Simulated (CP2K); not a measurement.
# H2CO (SMILES C=O) at SVWN5/def2-TZVPP

Aim: the energy change on altering one bond length of H2CO at SVWN5/def2-TZVPP, from 2 runs. 

The results are computed with CP2K 2026.2.

3 further runs of the same task are left out: 1 that didn't finish, 2 set aside as unsound or not needed.

**What was measured.**

From NIST CCCBDB, for the gas: dipole moment 2.33 D.

How close the calculation comes is told below.

## Step 1: The molecule

H2CO: 4 atoms, total charge 0, spin state singlet. SMILES: `C=O`. The shape is that of a PBE0-D4/def2-TZVP optimisation.

Bond lengths: C1–O2 1.195 Å, C1–H3 1.109 Å, C1–H4 1.109 Å. Angles: O2–C1–H3 122.0°, O2–C1–H4 122.0°, H3–C1–H4 116.0°.

## Step 2: A single-point energy at SVWN5/def2-TZVPP

run.inp

```
&GLOBAL
    PROJECT run
    RUN_TYPE ENERGY
    PRINT_LEVEL MEDIUM
&END GLOBAL

&FORCE_EVAL
    METHOD Quickstep
    &DFT
        BASIS_SET_FILE_NAME ./def2_tzvpp.basis
        POTENTIAL_FILE_NAME POTENTIAL
        CHARGE 0
        MULTIPLICITY 1
        &QS
            METHOD GAPW
            EPS_DEFAULT 1.0E-10
        &END QS
        &MGRID
            CUTOFF 280
            REL_CUTOFF 50
            NGRIDS 4
        &END MGRID
        &POISSON
            PERIODIC NONE
            POISSON_SOLVER MULTIPOLE
        &END POISSON
        &SCF
            SCF_GUESS ATOMIC
            EPS_SCF 1.0E-07
            MAX_SCF 40
            &OT ON
                MINIMIZER CG
                PRECONDITIONER FULL_SINGLE_INVERSE
            &END OT
            &OUTER_SCF
                EPS_SCF 1.0E-07
                MAX_SCF 10
            &END OUTER_SCF
        &END SCF
        &XC
            &XC_FUNCTIONAL
                &LDA_X
                &END LDA_X
                &LDA_C_VWN
                &END LDA_C_VWN
            &END XC_FUNCTIONAL
        &END XC
        &PRINT
            &MOMENTS
                PERIODIC F
                REFERENCE COM
                MAX_MOMENT 1
            &END MOMENTS
            &MO_CUBES
                NLUMO 3
                NHOMO -1
                WRITE_CUBE F
            &END MO_CUBES
            &LOWDIN ON
            &END LOWDIN
            &HIRSHFELD OFF
            &END HIRSHFELD
        &END PRINT
    &END DFT
    &SUBSYS
        &CELL
            ABC [angstrom] 8.2 8.7 8.6
            PERIODIC NONE
        &END CELL
        &COORD
            UNIT bohr
            C     -0.0052912    -0.0041574    -0.0062361
            O      1.3076905     1.0287669     1.5142375
            H     -1.0295228     1.0576797    -1.4938285
            H     -0.2726875    -2.0822892    -0.0141729
        &END COORD
        &TOPOLOGY
            &CENTER_COORDINATES
            &END CENTER_COORDINATES
        &END TOPOLOGY
        &KIND C
            BASIS_SET def2-TZVPP
            POTENTIAL ALL
            LEBEDEV_GRID 194
            RADIAL_GRID 100
        &END KIND
        &KIND O
            BASIS_SET def2-TZVPP
            POTENTIAL ALL
            LEBEDEV_GRID 194
            RADIAL_GRID 100
        &END KIND
        &KIND H
            BASIS_SET def2-TZVPP
            POTENTIAL ALL
            LEBEDEV_GRID 194
            RADIAL_GRID 100
        &END KIND
    &END SUBSYS
&END FORCE_EVAL
```

On the command line:

```sh
$ OMP_NUM_THREADS=1 cp2k.psmp -i run.inp > run.out 2>&1
```

The program printed:

```text
CP2K| version string:                                       CP2K version 2026.2
[...]
 GLOBAL| Method name                                                        CP2K
[...]
 GLOBAL| Run type                                                         ENERGY
[...]
 DFT| Spin restricted Kohn-Sham (RKS) calculation                            RKS
 DFT| Multiplicity                                                             1
[...]
 DFT| Charge                                                                   0
[...]
 FUNCTIONAL| LDA_X:
[...]
 FUNCTIONAL| LDA_C_VWN:
[...]
 QS| Method:                                                                GAPW
[...]
 QS| Density cutoff [a.u.]:                                                140.0
[...]
 QS| Relative density cutoff [a.u.]:                                        25.0
[...]
                             - Atoms:                                          4
[...]
                             - Spherical basis functions:                     90
[...]
 Number of electrons:                                                         16
[...]
     1 OT CG       0.80E-01    0.4     0.66352936      -109.6400247472 -1.10E+02
[...]
    28 OT CG       0.56E-01    0.4     0.00000009      -113.6405538310  7.70E-12
  *** SCF run converged in    28 steps ***
[...]
  Overlap energy of the core charge distribution:               0.00000381519918
  Self energy of the core charge distribution:               -104.84381476465852
  Core Hamiltonian energy:                                    -12.77308731596801
  Hartree energy:                                              30.93056488205043
  Exchange-correlation energy:                                 -5.30940529361173
[...]
                     Mulliken Population Analysis
 #  Atom  Element  Kind  Atomic population                           Net charge
       1     C        1          6.049379                             -0.049379
       2     O        2          8.167283                             -0.167283
       3     H        3          0.891825                              0.108175
       4     H        3          0.891513                              0.108487
 # Total charge                             16.000000                  0.000000
[...]
  Dipole moment [Debye]
    X= -0.1282573E+01 Y= -0.1009116E+01 Z= -0.1481889E+01  Total=      2.2043827
[...]
 HOMO - LUMO gap [eV] :    3.488339
 ENERGY| Total FORCE_EVAL ( QS ) energy [hartree]           -113.640553831046546
[...]
```

It took 73 s on 1 thread of Arm Neoverse V1, shared host; peak memory 0.4 GiB.

## Step 3: The distorted shape

molecule.inp

```
&GLOBAL
    PROJECT molecule
    RUN_TYPE ENERGY
    PRINT_LEVEL MEDIUM
&END

&FORCE_EVAL
    METHOD QS
    &DFT
        BASIS_SET_FILE_NAME ./def2_tzvpp.basis
        POTENTIAL_FILE_NAME POTENTIAL
        &QS
            METHOD GAPW
            EPS_DEFAULT 1.0E-10
        &END
        &MGRID
            CUTOFF 280
            REL_CUTOFF 50
            NGRIDS 4
        &END
        &POISSON
            PERIODIC NONE
            POISSON_SOLVER MULTIPOLE
        &END
        &SCF
            SCF_GUESS ATOMIC
            EPS_SCF 1.0E-06
            MAX_SCF 30
            &OT
                MINIMIZER CG
                PRECONDITIONER FULL_SINGLE_INVERSE
            &END
            &OUTER_SCF
                EPS_SCF 1.0E-06
                MAX_SCF 8
            &END
        &END
        &XC
            &XC_FUNCTIONAL
                &LDA_X
                &END
                &LDA_C_VWN
                &END
            &END
        &END
        &PRINT
            &MOMENTS
                PERIODIC F
                REFERENCE COM
                MAX_MOMENT 1
            &END
            &MO_CUBES
                NLUMO 1
                NHOMO -1
                WRITE_CUBE F
            &END
            &LOWDIN ON
            &END
            &HIRSHFELD OFF
            &END
        &END
    &END
    &SUBSYS
        &CELL
            ABC 8.4 8.8 8.8
            PERIODIC NONE
        &END
        &COORD
            UNIT bohr
            C      0.3019877    -0.3227199     0.4400567
            O      1.6149694     0.7102044     1.9605304
            H     -1.0295228     1.0576797    -1.4938285
            H      0.0345914    -2.4008517     0.4321199
        &END
        &TOPOLOGY
            &CENTER_COORDINATES
            &END
        &END
        &KIND C
            BASIS_SET def2-TZVPP
            POTENTIAL ALL
            LEBEDEV_GRID 194
            RADIAL_GRID 100
        &END
        &KIND O
            BASIS_SET def2-TZVPP
            POTENTIAL ALL
            LEBEDEV_GRID 194
            RADIAL_GRID 100
        &END
        &KIND H
            BASIS_SET def2-TZVPP
            POTENTIAL ALL
            LEBEDEV_GRID 194
            RADIAL_GRID 100
        &END
    &END
&END
```

On the command line:

```sh
$ OMP_NUM_THREADS=1 cp2k.psmp molecule.inp > molecule.out
```

The program printed:

```text
CP2K| version string:                                       CP2K version 2026.2
[...]
 GLOBAL| Method name                                                        CP2K
[...]
 GLOBAL| Run type                                                         ENERGY
[...]
 DFT| Spin restricted Kohn-Sham (RKS) calculation                            RKS
 DFT| Multiplicity                                                             1
[...]
 DFT| Charge                                                                   0
[...]
 FUNCTIONAL| LDA_X:
[...]
 FUNCTIONAL| LDA_C_VWN:
[...]
 QS| Method:                                                                GAPW
[...]
 QS| Density cutoff [a.u.]:                                                140.0
[...]
 QS| Relative density cutoff [a.u.]:                                        25.0
[...]
                             - Atoms:                                          4
[...]
                             - Spherical basis functions:                     90
[...]
 Number of electrons:                                                         16
[...]
     1 OT CG       0.80E-01    0.4     0.64678580      -109.8640518985 -1.10E+02
[...]
    11 OT CG       0.95E-02    0.4     0.00000095      -113.6125654182 -2.87E-12
  *** SCF run converged in    11 steps ***
[...]
  Overlap energy of the core charge distribution:               0.00000327571377
  Self energy of the core charge distribution:               -104.84381476465852
  Core Hamiltonian energy:                                    -13.02157897870128
  Hartree energy:                                              31.14650083070767
  Exchange-correlation energy:                                 -5.22293693863557
[...]
                     Mulliken Population Analysis
 #  Atom  Element  Kind  Atomic population                           Net charge
       1     C        1          6.017408                             -0.017408
       2     O        2          8.137105                             -0.137105
       3     H        3          0.986227                              0.013773
       4     H        3          0.859259                              0.140741
 # Total charge                             16.000000                 -0.000000
[...]
  Dipole moment [Debye]
    X= -0.9687613E+00 Y= -0.1280834E+01 Z= -0.1036200E+01  Total=      1.9112157
[...]
 HOMO - LUMO gap [eV] :    3.566788
 ENERGY| Total FORCE_EVAL ( QS ) energy [hartree]           -113.612565418206799
[...]
```

It took 68 s on 1 thread of Arm Neoverse V1, shared host; peak memory 0.4 GiB.

## Step 4: Outcome

Level: SVWN5/def2-TZVPP.

| quantity | value |
| --- | --- |
| first shape: total energy | -113.64055 Eh |
| first shape: dipole moment | 2.20 D |
| first shape: HOMO energy | -6.26 eV |
| first shape: LUMO energy | -2.78 eV |
| first shape: HOMO–LUMO gap | 3.49 eV |
| distorted shape: total energy | -113.61257 Eh |
| distorted shape: dipole moment | 1.91 D |
| distorted shape: HOMO energy | -6.42 eV |
| distorted shape: LUMO energy | -2.86 eV |
| distorted shape: HOMO–LUMO gap | 3.57 eV |
| energy change with the C1–H3 bond stretched from 1.109 to 1.441 Å | 0.762 eV |

**Reading.** With the C1–H3 bond stretched from 1.109 to 1.441 Å the energy rises by 0.76 eV (17.6 kcal/mol). The first shape isn't relaxed at this level, so the change isn't measured from a minimum. The measured dipole moment is 2.33 D (NIST CCCBDB); the computed value is 0.13 D (5 %) too low.
